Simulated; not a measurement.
System: rock-salt CaTe. Method: PBE-D3(BJ) (PAW).

Settings: plane-wave cutoff 520 eV, 10×10×10 k mesh, Fermi–Dirac smearing 0.01 eV, scalar-relativistic PAW data made under PBE.

The volume scan:

```tsv
V (Å³/atom)	E − E_lowest (meV/atom)
29.200	16.09
29.821	6.91
30.442	1.67
31.064	0.00
31.685	1.55
32.306	6.01
32.927	13.11
```

**Question.** What bulk modulus B0 and pressure derivative B′ does a third-order Birch–Murnaghan fit give?

**Answer.** V0 = 31.065 Å³/atom, B0 = 41.5 GPa, B′ = 4.1 (fit to the energies at full precision).

Measured, for comparison: bulk modulus 41.8 GPa (temperature not stated, not corrected to a static lattice; as tabulated in Roshan et al. (2021), arXiv:2110.13857); equilibrium volume per atom 31.98 Å³/atom (room temperature, not corrected to a static lattice; as tabulated in Lucero et al. (2012), arXiv:1111.4515). Computed (rounded) less measured: bulk modulus -0.7 %, equilibrium volume per atom -2.9 %.

Spin–orbit coupling is not included.

Computed values are for the static lattice.

The program is a first-principles code.
